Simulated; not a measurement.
Chalcopyrite AgAlSe2, treated with dielectric-dependent PBE hybrid (plane waves, PAW).

Run with plane-wave cutoff 460 eV, 6×6×6 k mesh, Fermi–Dirac smearing 0.01 eV, no spin polarisation, scalar-relativistic PAW data made under PBE.

Cell (measured lattice):

AgAlSe₂ is modelled in the tetragonal space group I-42d (No. 122), the chalcopyrite structure, Pearson symbol tI16. Conventional cell: a = b = 5.9500 Å, c = 10.7500 Å, α = β = γ = 90.00°. Al on 4b has 4 Se at 2.394 Å (tetrahedral). Ag on 4a is coordinated by 4 Se at 2.606 Å (tetrahedral). Se on 8d is surrounded by 2 Al at 2.394 Å and 2 Ag at 2.606 Å (tetrahedral). (Neighbours: up to the widest gap in distance over summed covalent radii, below 1.35, at either atom; cation-cation and far metal-metal contacts left out.)
(The calculation used a cell of 8 atoms; values per cell refer to that cell.)

What does this level give for the band gap?


- band gap: 2.15 eV (on the SCF k mesh)

Measured, for comparison: band gap 2.55 eV (temperature not stated, no zero-point or thermal correction, direct or pseudo-direct at Γ; as tabulated in Ghosh et al. (2024), arXiv:2401.16805).

Note: cell and atoms aren't relaxed at this level (largest force component 0.30 eV/Å, pressure 2.7 GPa).

Spin–orbit coupling is not included.

Static lattice: no zero-point or thermal effects.

Computing time: around 40 core-minutes (rough).
